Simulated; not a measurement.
Decision note: Heat-confining layers

The layers that confine heat around a phase-change memory cell, and thermal barrier coatings, want the lowest attainable thermal conductivity. The reference row is MgO. High-temperature limit of the Cahill–Pohl model. A layer 20 nm thick carries 2 GW/m².

Levels of theory: v_l, v_t, Young's modulus: PBE, elastic tensor, Hill average; volume per atom: PBE, relaxed cell; gap: PBE.

Runs started from generated or typed cells of the structure named: MgO. Spin–orbit coupling is left out unless named; no shift is given for RbCl.

Model: κ_min = k_B n^(2/3)(v_l + 2v_t)/2.48 = 0.5567 (v_l + 2v_t)/V^(2/3); drop = flux × thickness/κ_min; relative value = κ_min/κ_min,ref.

RbCl (rock salt) has v_l 3.02 km/s, v_t 1.69 km/s, volume per atom 37.58 Å³/atom, Young's modulus 19.5 GPa, gap 4.83 eV, measured κ near 300 K 2.80 W/(m·K). That gives κ_min = 0.5567 × (3.02 + 2 × 1.69)/37.58^(2/3) = 0.318 W/(m·K); temperature drop: 2 GW/m² × 20 nm/0.318 = 130 K; relative κ_min: 0.318/2.580 = 0.12.

MgO (rock salt), the reference, has v_l 9.36 km/s, v_t 5.80 km/s, volume per atom 9.62 Å³/atom, Young's modulus 278 GPa, gap 4.46 eV. That gives κ_min = 0.5567 × (9.36 + 2 × 5.80)/9.62^(2/3) = 2.580 W/(m·K); temperature drop: 2 GW/m² × 20 nm/2.580 = 16 K; relative κ_min: 2.580/2.580 = 1.00.

LiCl (rock salt) has v_l 5.34 km/s, v_t 3.14 km/s, volume per atom 17.08 Å³/atom, Young's modulus 50.1 GPa, gap 6.26 eV. That gives κ_min = 0.5567 × (5.34 + 2 × 3.14)/17.08^(2/3) = 0.975 W/(m·K); temperature drop: 2 GW/m² × 20 nm/0.975 = 41 K; relative κ_min: 0.975/2.580 = 0.38.

LiF (rock salt) has v_l 7.10 km/s, v_t 4.25 km/s, volume per atom 8.41 Å³/atom, Young's modulus 113 GPa, gap 8.83 eV, measured κ near 300 K 17.6 W/(m·K). By the same steps, κ_min 2.100 W/(m·K), temperature drop 19 K, relative κ_min 0.81.

Ranking by relative κ_min, lowest first: RbCl (0.12 ± 0.0055), LiCl (0.38 ± 0.017), LiF (0.81 ± 0.036), MgO (1.00 ± 0.044). The ± follows from allowances picked for this note (v_l 5 %, v_t 5 %, volume per atom 4 %), carried to first order and added in quadrature, each row's own inputs moving alone; ≈ joins neighbours closer than their two ± added in quadrature. 3 of the 3 others clearly beat the reference on this figure.

Decision: RbCl comes first by relative κ_min. This holds for the figure and assumptions above only: the temperature drops assume layers at κ_min, which a crystalline film would exceed, and RbCl and LiCl dissolve readily in water, which the ranking leaves out.

κ_min estimates the floor for disordered forms near or above the Debye temperature; it is no prediction for the crystal, which as a rule conducts more, and far more where bonds are stiff. Only crystals with gaps over 1.2 eV at this level were drawn, so that electrons carry little heat when undoped. Where several phases of a formula are at hand, those over 0.1 eV/atom above the lowest were not drawn (by r²SCAN where it compared them, else by the largest value; a layered or molecular lowest phase counts only with a dispersion term); other phases could lie lower still. Crystals of Pb, Bi, Tl or Hg, those whose gap spin–orbit coupling moves by over 0.3 eV, and those of Te, I or Sb with no such test at hand were not drawn. Rows were sampled with a lean to familiar crystals, related or not, whatever their agreement with measurement; tables with many equal figures were not kept. Limits of the draw: no hydrogen; for moduli and speeds, an anisotropy index under 2.5, no layered crystals; no unfamiliar magnets, and cubic perovskites only if shown or known to be stable. As a rule kept out of such tables: 4f compounds, open-shell compounds run without a Hubbard term, cells found unstable in the tests at hand, cells close to a higher symmetry, and runs set to a pressure or over 12 % in volume from the crystal's fullest run.

A measured value of the kinds listed is shown where the reference table holds a checked lead value of that kind for the structure, not marked there as doubtful, approximate or recalled, whatever its agreement with ours; values from the Materials Project, the COD, web pages and sources after 2024 are not used, and direct gaps only where our runs find the gap direct. Measured values: RbCl κ near 300 K (lattice; room temperature; 300 K), LiF κ near 300 K (lattice; room temperature; 300 K), as given in Toher et al. 2017, arXiv:1611.05714. Differences from them hold thermal and zero-point effects unless the basis says static lattice.
